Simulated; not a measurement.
Computed properties of SiNi₂

SiNi$_{2}$:
```
SiNi2
1.0
    5.02839     0.00000     0.00000
    0.00000     3.72865     0.00000
    0.00000     0.00000     7.07102
Si Ni
4 8
Cartesian
  1.44154   2.79649   4.34652
  3.58685   0.93216   2.72449
  1.07265   0.93216   0.81102
  3.95574   2.79649   6.26000
  4.82401   2.79649   1.44009
  0.20438   0.93216   5.63093
  2.71857   0.93216   4.97560
  2.30982   2.79649   2.09542
  4.17788   2.79649   3.96170
  0.85052   0.93216   3.10932
  3.36471   0.93216   0.42619
  1.66368   2.79649   6.64483
```

Space group Pnma (No. 62); conventional cell a = 5.028 Å, b = 3.729 Å, c = 7.071 Å, α = β = γ = 90.00°.

Method: the unnamed program at the PBE level (PAW). The cell and atoms are relaxed at this level. Other levels are named where they apply.

### Cell and energy

| Quantity | Value |
|---|---|
| Volume per atom | 11.05 Å³ |
| Density | 7.29 g/cm³ |
| Formation energy from the elements (no fitted shifts) | -0.55 eV/atom |

### Electronic structure

| Item | Result |
|---|---|
| Electronic character | metallic (no gap) |
| Density of states at the Fermi level | 0.53 states/eV per atom (mean over ±0.08 eV) |

### Magnetism

| Quantity | Result |
|---|---|
| Magnetic order | non-magnetic (starting moments vanished) |

### Mechanics

| Quantity | Value |
|---|---|
| Bulk modulus (Birch–Murnaghan fit) | 181 GPa |
| Pressure derivative B′ | 6.0 |
| Elastic constants (relaxed ions, GPa) | C11 = 211, C22 = 334, C33 = 325, C12 = 148, C13 = 143, C23 = 156, C44 = 60.4, C55 = 57.6, C66 = 75.5 |
| Mechanical stability | stable (all eigenvalues of C positive) |
| Hill bulk and shear moduli | 190 and 65.4 GPa |
| Young's modulus | 176 GPa |
| Poisson's ratio | 0.35 |
| Debye temperature from the elastic constants | 450 K |

### Phonons

| Quantity | Result |
|---|---|
| Highest zone-centre frequency | 378 cm⁻¹ |
| Zone-centre stability | no imaginary mode at Γ |

### Charges

| Property | Value |
|---|---|
| Bader charges | Si +0.47, Ni -0.31 to -0.15 e |

Measured values beside these (the calculation is for a static lattice, so differences also hold thermal and zero-point effects unless the basis says static lattice):

```tsv
quantity	measured	PBE	basis and source
ΔH_f (eV/atom)	-0.52	-0.55	room temperature; 298 K; as given in Amanda Wang, Ryan Kingsbury, Matthew McDermott et al., Scientific Reports (2021), doi:10.1038/s41598-021-94550-5
```

The PBE relaxation kept the symmetry of its start. The workflow began spin-polarised and lost its moments. As this level gives no gap, shear constants depend on the k-mesh and smearing (Fermi–Dirac, 0.1 eV here). As this level gives no gap, phonon frequencies hold no LO–TO term and depend on the k-mesh and smearing (Fermi–Dirac, 0.1 eV here). On the denser mesh and wider smearing of the elastic run this cell carries a stress of 0.3 GPa. The references are the lowest solids computed at this level, not always the standard phases.

Potentials: the later of the program's two PAW sets.
